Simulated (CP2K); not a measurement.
# SiS (SMILES [Si-]#[S+]): PBE0/TZV2P-MOLOPT-PBE0-GTH (core potential)

Aim: the vertical ionisation energy of SiS at PBE0/TZV2P-MOLOPT-PBE0-GTH (core potential), from 2 runs. 

The calculation is run with CP2K 2026.2.

2 further runs of the same task are left out: 1 that didn't finish, 1 set aside as unsound or not needed.

**Experimental background.**

From NIST CCCBDB, for the gas: dipole moment 1.73 D.

The runs below are set against these values where they give the same quantity.

**1. Starting point**

SiS has 2 atoms, charge 0, and is taken as a singlet. SMILES: `[Si-]#[S+]`. Geometry: the measured bond length.

Bond lengths: Si1–S2 1.929 Å.

**2. The energy at PBE0/TZV2P-MOLOPT-PBE0-GTH (core potential)**

mol.inp

```
&GLOBAL
    PROJECT mol
    RUN_TYPE ENERGY
    PRINT_LEVEL MEDIUM
&END GLOBAL

&FORCE_EVAL
    METHOD Quickstep
    &DFT
        BASIS_SET_FILE_NAME BASIS_MOLOPT_UZH
        BASIS_SET_FILE_NAME BASIS_ADMM_UZH
        POTENTIAL_FILE_NAME POTENTIAL_UZH
        &QS
            METHOD GPW
            EPS_DEFAULT 1.0E-10
        &END QS
        # real-space grids
        &MGRID
            CUTOFF 400
            REL_CUTOFF 50
            NGRIDS 4
        &END MGRID
        # isolated system
        &POISSON
            PERIODIC NONE
            POISSON_SOLVER MULTIPOLE
        &END POISSON
        # SCF settings
        &SCF
            SCF_GUESS ATOMIC
            EPS_SCF 1.0E-06
            MAX_SCF 80
            ADDED_MOS 10
            &DIAGONALIZATION
                ALGORITHM STANDARD
            &END DIAGONALIZATION
            &MIXING
                METHOD DIRECT_P_MIXING
                ALPHA 0.4
            &END MIXING
        &END SCF
        # functional
        &XC
            &XC_FUNCTIONAL
                &PBE
                    SCALE_X 0.75
                    SCALE_C 1.0
                &END PBE
            &END XC_FUNCTIONAL
            # exact exchange
            &HF
                FRACTION 0.25
                &SCREENING
                    EPS_SCHWARZ 1.0E-09
                &END SCREENING
                &MEMORY
                    MAX_MEMORY 1050
                &END MEMORY
            &END HF
        &END XC
        &AUXILIARY_DENSITY_MATRIX_METHOD
            ADMM_TYPE ADMMS
            EXCH_CORRECTION_FUNC PBEX
        &END AUXILIARY_DENSITY_MATRIX_METHOD
        &PRINT
            &MOMENTS
                PERIODIC F
                REFERENCE COM
                MAX_MOMENT 1
            &END MOMENTS
            &MO ON
                ENERGIES T
                OCCUPATION_NUMBERS T
                NDIGITS 6
                &EACH
                    QS_SCF 0
                &END EACH
                ADD_LAST NUMERIC
            &END MO
            &HIRSHFELD OFF
            &END HIRSHFELD
        &END PRINT
    &END DFT
    # atoms, cell and kinds
    &SUBSYS
        # vacuum box
        &CELL
            ABC 7 7 8.9
            PERIODIC NONE
        &END CELL
        &COORD
            Si     0.000000     0.000000     0.000000
            S      0.000000     0.000000     1.929321
        &END COORD
        &TOPOLOGY
            &CENTER_COORDINATES
            &END CENTER_COORDINATES
        &END TOPOLOGY
        &KIND Si
            BASIS_SET ORB TZV2P-MOLOPT-PBE0-GTH-q4
            BASIS_SET AUX_FIT admm-tzp-q4
            POTENTIAL GTH-PBE0-q4
        &END KIND
        &KIND S
            BASIS_SET ORB TZV2P-MOLOPT-PBE0-GTH-q6
            BASIS_SET AUX_FIT admm-tzp-q6
            POTENTIAL GTH-PBE0-q6
        &END KIND
    &END SUBSYS
&END FORCE_EVAL
```

On the command line:

```
$ OMP_NUM_THREADS=1 cp2k.psmp -i mol.inp > mol.out 2>&1
```

Log, shortened:

```text
CP2K| version string:                                       CP2K version 2026.2
[...]
 GLOBAL| Method name                                                        CP2K
[...]
 GLOBAL| Run type                                                         ENERGY
[...]
 DFT| Spin restricted Kohn-Sham (RKS) calculation                            RKS
 DFT| Multiplicity                                                             1
[...]
 DFT| Charge                                                                   0
[...]
 FUNCTIONAL| PBE:
 QS| Method:                                                                 GPW
[...]
 QS| Density cutoff [a.u.]:                                                200.0
[...]
 QS| Relative density cutoff [a.u.]:                                        25.0
[...]
                             - Atoms:                                          2
[...]
                             - Spherical basis functions:                     58
[...]
 Number of electrons:                                                         10
[...]
     1 P_Mix/Diag. 0.40E+00    1.7     0.48038948       -13.7376060104 -1.37E+01
[...]
    15 DIIS/Diag.  0.26E-06    1.4     0.00000055       -14.1242535499 -1.07E-12
  *** SCF run converged in    15 steps ***
[...]
  Overlap energy of the core charge distribution:               0.00000002078241
  Self energy of the core charge distribution:                -34.05924050324591
  Core Hamiltonian energy:                                      7.37418837756952
  Hartree energy:                                              15.87743288614970
  Exchange-correlation energy:                                 -2.57105842209068
  Hartree-Fock Exchange energy:                                -0.74557590907999
  Total energy:                                               -14.12425354991496
[...]
                     Mulliken Population Analysis
 #  Atom  Element  Kind  Atomic population                           Net charge
       1     Si       1          3.698932                              0.301068
       2     S        2          6.301068                             -0.301068
 # Total charge                             10.000000                  0.000000
[...]
  Dipole moment [Debye]
    X=  0.7517742E-06 Y=  0.7464068E-06 Z= -0.1661715E+01  Total=      1.6617154
 ENERGY| Total FORCE_EVAL ( QS ) energy [hartree]            -14.124253549914956
[...]
```

Wall time 23 s (1 thread of Intel Xeon at 2.70GHz, shared host); peak memory 0.56 GiB.

**3. The doublet cation, same level**

molecule.inp

```
&GLOBAL
  PROJECT molecule
  RUN_TYPE ENERGY
  PRINT_LEVEL MEDIUM
&END

&FORCE_EVAL
  METHOD Quickstep
  &DFT
    BASIS_SET_FILE_NAME BASIS_MOLOPT_UZH
    BASIS_SET_FILE_NAME BASIS_ADMM_UZH
    POTENTIAL_FILE_NAME POTENTIAL_UZH
    CHARGE 1
    MULTIPLICITY 2
    UNRESTRICTED_KOHN_SHAM T
    &QS
      METHOD GPW
      EPS_DEFAULT 1.0E-10
    &END
    &MGRID
      CUTOFF 400
      REL_CUTOFF 50
      NGRIDS 4
    &END
    &POISSON
      PERIODIC NONE
      POISSON_SOLVER MULTIPOLE
    &END
    &SCF
      SCF_GUESS ATOMIC
      EPS_SCF 1.0E-06
      MAX_SCF 40
      &OT ON
        MINIMIZER CG
        PRECONDITIONER FULL_ALL
      &END
      &OUTER_SCF
        EPS_SCF 1.0E-06
        MAX_SCF 8
      &END
    &END
    &XC
      &XC_FUNCTIONAL
        &PBE
          SCALE_X 0.75
          SCALE_C 1.0
        &END
      &END
      &HF
        FRACTION 0.25
        &SCREENING
          EPS_SCHWARZ 1.0E-09
          SCREEN_ON_INITIAL_P F
        &END
        &INTERACTION_POTENTIAL
          POTENTIAL_TYPE COULOMB
        &END
        &MEMORY
          MAX_MEMORY 1050
        &END
      &END
    &END
    &AUXILIARY_DENSITY_MATRIX_METHOD
      ADMM_TYPE ADMMS
      EXCH_CORRECTION_FUNC PBEX
    &END
    &PRINT
      &MOMENTS
        PERIODIC F
        REFERENCE COM
        MAX_MOMENT 1
      &END
      &MO_CUBES
        NLUMO 3
        NHOMO -1
        WRITE_CUBE F
      &END
      &HIRSHFELD OFF
      &END
    &END
  &END
  &SUBSYS
    &CELL
      ABC [angstrom] 7 7 8.9
      PERIODIC NONE
    &END
    &COORD
      Si     0.000000     0.000000     0.000000
      S      0.000000     0.000000     1.929321
    &END
    &TOPOLOGY
      &CENTER_COORDINATES
      &END
    &END
    &KIND Si
      BASIS_SET ORB TZV2P-MOLOPT-PBE0-GTH-q4
      BASIS_SET AUX_FIT admm-tzp-q4
      POTENTIAL GTH-PBE0-q4
    &END
    &KIND S
      BASIS_SET ORB TZV2P-MOLOPT-PBE0-GTH-q6
      BASIS_SET AUX_FIT admm-tzp-q6
      POTENTIAL GTH-PBE0-q6
    &END
  &END
&END
```

On the command line:

```
$ OMP_NUM_THREADS=1 cp2k.psmp -i molecule.inp -o molecule.out
```

Log, shortened:

```text
CP2K| version string:                                       CP2K version 2026.2
[...]
 GLOBAL| Method name                                                        CP2K
[...]
 GLOBAL| Run type                                                         ENERGY
[...]
 DFT| Spin unrestricted (spin-polarized) Kohn-Sham calculation               UKS
 DFT| Multiplicity                                                             2
[...]
 DFT| Charge                                                                   1
[...]
 FUNCTIONAL| PBE:
 QS| Method:                                                                 GPW
[...]
 QS| Density cutoff [a.u.]:                                                200.0
[...]
 QS| Relative density cutoff [a.u.]:                                        25.0
[...]
                             - Atoms:                                          2
[...]
                             - Spherical basis functions:                     58
[...]
 Number of electrons:                                                          5
[...]
     1 OT CG       0.15E+00    4.4     0.08213344       -13.2055134475 -1.32E+01
[...]
    11 OT CG       0.32E+00    3.0     0.00000073       -13.7457026815 -2.93E-10
  *** SCF run converged in    11 steps ***
[...]
  Overlap energy of the core charge distribution:               0.00000002078241
  Self energy of the core charge distribution:                -34.05924050324591
  Core Hamiltonian energy:                                      7.09017492310529
  Hartree energy:                                              16.25868596442966
  Exchange-correlation energy:                                 -2.35554126979253
  Hartree-Fock Exchange energy:                                -0.67978181681789
  Total energy:                                               -13.74570268153898
[...]
                     Mulliken Population Analysis
 #  Atom  Element  Kind  Atomic population (alpha,beta) Net charge  Spin moment
       1     Si       1         1.869218     1.267056     0.863725     0.602162
       2     S        2         3.130782     2.732944     0.136275     0.397838
 # Total charge and spin        5.000000     4.000000     1.000000     1.000000
[...]
  Dipole moment [Debye]
    X=  0.8981638E-05 Y= -0.8635712E-04 Z= -0.3699124E+01  Total=      3.6991238
[...]
 HOMO - LUMO gap [eV] :    2.490353
 ENERGY| Total FORCE_EVAL ( QS ) energy [hartree]            -13.745702681538985
[...]
```

Run time: 5.2 min. Hardware: 1 thread of Intel Xeon at 2.70GHz, shared host; peak memory 0.7 GiB.

**4. Outcome**

Level: PBE0/TZV2P-MOLOPT-PBE0-GTH (core potential).

| quantity | value |
| --- | --- |
| singlet SiS: total energy | -14.12425 Eh |
| singlet SiS: dipole moment | 1.66 D |
| singlet SiS: HOMO energy | -7.88 eV |
| singlet SiS: LUMO energy | -2.15 eV |
| singlet SiS: HOMO–LUMO gap | 5.73 eV |
| doublet cation: total energy | -13.74570 Eh |
| doublet cation: HOMO energy (highest over α and β) | -15.14 eV |
| doublet cation: LUMO energy (lowest over α and β) | -12.65 eV |
| doublet cation: ⟨S²⟩ | 0.762 |
| vertical ionisation energy (to the doublet cation) | 10.301 eV |

The vertical ionisation energy comes to 10.30 eV (238 kcal/mol). The negative HOMO energy of the first species, 7.88 eV, lies 2.42 eV below that difference. At PBE0/TZV2P-MOLOPT-PBE0-GTH: Experiment gives 1.73 D for the dipole moment (NIST CCCBDB), so the computed value is 0.07 D (4 %) too low.
